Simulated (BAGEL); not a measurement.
# B3LYP/def2-TZVPP (density fitting with cc-pvqz-jkfit) run of SO2 (sulfur dioxide)

What is the energy change on altering one bond length of SO2 (sulfur dioxide) at B3LYP/def2-TZVPP (density fitting with cc-pvqz-jkfit)? 

The results are computed with BAGEL 1.2.2.

4 further runs of the same task are left out: 3 that didn't finish, 1 set aside as unsound or not needed.

**The experiment to reproduce.**

From NIST CCCBDB, for the gas: dipole moment 1.63 D.

The results are compared with them further down.

## (1) The system as given

SO2: 3 atoms, total charge 0, spin state singlet. As SMILES, `O=S=O`. The coordinates come from a PBE0-D4/def2-TZVP relaxation.

Bond lengths: O1–S2 1.431 Å, S2–O3 1.431 Å. Angles: O1–S2–O3 118.9°.

## (2) The energy at B3LYP/def2-TZVPP (density fitting with cc-pvqz-jkfit)

The input, dft.json:

```json
{ "bagel" : [

{
  "title" : "molecule",
  "basis" : "tzvpp",
  "df_basis" : "cc-pvqz-jkfit",
  "angstrom" : true,
  "geometry" : [
    { "atom" : "O", "xyz" : [      -0.974420,       0.645900,      -0.459510 ] },
    { "atom" : "S", "xyz" : [       0.269520,       0.357380,       0.186790 ] },
    { "atom" : "O", "xyz" : [       0.704900,      -1.003280,       0.272720 ] }
  ]
},

{ "title" : "ks", "xc_func" : "b3lyp" },

{ "title" : "print", "file" : "orbitals.molden", "orbitals" : true }

]}
```

Command:

```
BAGEL_NUM_THREADS=1 BAGEL dft.json > dft.out
```

The program printed:

```text
* using 1 threads per process

  ===============================================================
  ===============================================================

  *** Geometry ***

  { "atom" : "O", "xyz" : [     -1.841387,      1.220574,     -0.868348 ] },
  { "atom" : "S", "xyz" : [      0.509319,      0.675350,      0.352982 ] },
  { "atom" : "O", "xyz" : [      1.332068,     -1.895924,      0.515366 ] },

  Number of auxiliary basis functions:      360

  Since a DF basis is specified, we compute 2- and 3-index integrals:
    o Being stored without compression. Storage requirement is 0.031 GB

  Number of basis functions:      104
  Number of electrons      :       32

    * METHOD: MOLECULE                             0.15

  *** Kohn-Sham DFT ***

    * Removing 4102 points whose weight is below 1.00e-10
    * Grid points: 40616

  === Nuclear Repulsion ===
   108.3938218340

       - DIIS with orbital gradients will be used.

  === KS iteration (b3lyp / tzvpp) ===
      0       -363.85556368          0.43189005           0.18
      1       -397.62403960          0.23154404           0.17
      2       -388.86714875          0.43680507           0.17
      3       -461.09865612          0.43139361           0.17
      4       -440.10845729          0.45812808           0.17
      5       -547.39535153          0.05728564           0.17
      6       -547.60062179          0.05627587           0.17
      7       -548.50026842          0.02427937           0.17
      8       -548.63649894          0.01515850           0.17
      9       -548.71482210          0.00469778           0.17
     10       -548.72197961          0.00087475           0.17
     11       -548.72224240          0.00012067           0.17
     12       -548.72224768          0.00004203           0.17
     13       -548.72224831          0.00000433           0.17
     14       -548.72224831          0.00000096           0.17
     15       -548.72224831          0.00000049           0.17
     16       -548.72224831          0.00000080           0.17
     17       -548.72224831          0.00000008           0.17
     18       -548.72224831          0.00000002           0.17
     19       -548.72224831          0.00000001           0.17
    * SCF iteration converged.

    * Permanent dipole moment:
           (   -0.379244,    -0.502871,    -0.262834) a.u.

    * METHOD: KS                                   3.63

    * METHOD: PRINT                                0.03

  ===============================================================
```

Run time: 4.2 s. Hardware: 1 thread of Arm Neoverse V1, shared host; peak memory 0.23 GiB.

## (3) The distorted shape

The input, dft.json:

```json
{ "bagel": [

{
  "title": "molecule",
  "basis": "tzvpp",
  "df_basis": "cc-pvqz-jkfit",
  "angstrom": true,
  "geometry": [
    { "atom": "O", "xyz": [   -2.467113,    0.992116,   -1.235052 ] },
    { "atom": "S", "xyz": [    0.269520,    0.357380,    0.186790 ] },
    { "atom": "O", "xyz": [    0.704900,   -1.003280,    0.272720 ] }
  ]
},
{
  "title": "ks",
  "xc_func": "b3lyp"
},
{
  "title": "print",
  "file": "orbitals.molden",
  "orbitals": true
}

]}
```

Command:

```
BAGEL_NUM_THREADS=1 BAGEL dft.json > dft.out
```

The program printed:

```text
* using 1 threads per process

  ===============================================================
  ===============================================================

  *** Geometry ***

  { "atom" : "O", "xyz" : [     -4.662168,      1.874828,     -2.333910 ] },
  { "atom" : "S", "xyz" : [      0.509319,      0.675350,      0.352982 ] },
  { "atom" : "O", "xyz" : [      1.332068,     -1.895924,      0.515366 ] },

  Number of auxiliary basis functions:      360

  Since a DF basis is specified, we compute 2- and 3-index integrals:
    o Being stored without compression. Storage requirement is 0.031 GB

  Number of basis functions:      104
  Number of electrons      :       32

    * METHOD: MOLECULE                             0.15

  *** Kohn-Sham DFT ***

    * Removing 2908 points whose weight is below 1.00e-10
    * Grid points: 41810

  === Nuclear Repulsion ===
    77.2240835472

       - DIIS with orbital gradients will be used.

  === KS iteration (b3lyp / tzvpp) ===
      0       -353.22163265          0.41741969           0.19
      1       -340.80668795          0.22854199           0.17
      2       -376.49371915          0.42307278           0.17
      3       -454.88718734          0.44008486           0.18
      4       -449.76523803          0.44565235           0.17
      5       -510.81974510          0.22639824           0.18
      6       -522.14013384          0.14902312           0.18
      7       -467.80276058          0.19694567           0.18
      8       -541.19644475          0.09418950           0.19
      9       -544.46756815          0.08056526           0.18
     10       -540.37342242          0.05133676           0.18
     11       -545.65734950          0.05128760           0.17
     12       -545.56032934          0.05685217           0.17
     13       -545.99027584          0.04686558           0.17
     14       -546.79156403          0.03670157           0.18
     15       -546.77807280          0.03486396           0.18
     16       -546.34750319          0.03231081           0.18
     17       -547.44248688          0.03532967           0.19
     18       -547.68695021          0.03030689           0.19
     19       -548.06032667          0.02574592           0.19
     20       -548.27460210          0.01712323           0.18
     21       -548.35158914          0.01148142           0.18
     22       -548.39544966          0.00603386           0.18
     23       -548.26767080          0.01771428           0.18
     24       -548.35432608          0.01129856           0.18
     25       -548.39096531          0.00680774           0.18
     26       -548.40152265          0.00469641           0.18
     27       -548.41073273          0.00145211           0.18
     28       -548.41087956          0.00129666           0.18
     29       -548.41156440          0.00050824           0.18
     30       -548.41167309          0.00031359           0.19
     31       -548.41174486          0.00024802           0.18
     32       -548.41177093          0.00024219           0.19
     33       -548.41189542          0.00021492           0.18
     34       -548.41197974          0.00007003           0.18
     35       -548.41190834          0.00030292           0.19
     36       -548.41197202          0.00002639           0.18
     37       -548.41198524          0.00001629           0.18
     38       -548.41198499          0.00000993           0.18
     39       -548.41198543          0.00000787           0.17
     40       -548.41198546          0.00000121           0.18
     41       -548.41198547          0.00000242           0.18
     42       -548.41198547          0.00000033           0.17
     43       -548.41198547          0.00000085           0.18
     44       -548.41198547          0.00000034           0.18
     45       -548.41198547          0.00000009           0.18
     46       -548.41198547          0.00000013           0.18
     47       -548.41198547          0.00000015           0.18
     48       -548.41198547          0.00000009           0.18
     49       -548.41198547          0.00000007           0.18
     50       -548.41198547          0.00000013           0.18
     51       -548.41198547          0.00000010           0.18
     52       -548.41198547          0.00000002           0.18
     53       -548.41198547          0.00000000           0.18
    * SCF iteration converged.

    * Permanent dipole moment:
           (   -1.384610,    -0.083842,    -0.764485) a.u.

    * METHOD: KS                                   9.90

    * METHOD: PRINT                                0.03

  ===============================================================
```

Wall time 10 s (1 thread of Arm Neoverse V1, shared host); peak memory 0.24 GiB.

## (4) Summary of results

At B3LYP/def2-TZVPP (density fitting with cc-pvqz-jkfit):

| quantity | value |
| --- | --- |
| first shape: total energy | -548.72225 Eh |
| first shape: dipole moment | 1.73 D |
| first shape: HOMO energy | -9.29 eV |
| first shape: LUMO energy | -3.60 eV |
| first shape: HOMO–LUMO gap | 5.69 eV |
| distorted shape: total energy | -548.41199 Eh |
| distorted shape: dipole moment | 4.03 D |
| distorted shape: HOMO energy | -7.37 eV |
| distorted shape: LUMO energy | -6.27 eV |
| distorted shape: HOMO–LUMO gap | 1.10 eV |
| energy change with the O1–S2 bond stretched from 1.431 to 3.149 Å | 8.443 eV |

In words: One bond (distorted shape) is far stretched, which a spin-restricted single reference describes badly; a broken-symmetry solution may lie lower. With the O1–S2 bond stretched from 1.431 to 3.149 Å the energy rises by 8.44 eV (195 kcal/mol). The first shape isn't relaxed at this level, so the change isn't measured from a minimum. A restricted reference can't describe the breaking bond well at this length. The measured dipole moment is 1.63 D (NIST CCCBDB); the computed value is 0.10 D (6 %) too high.
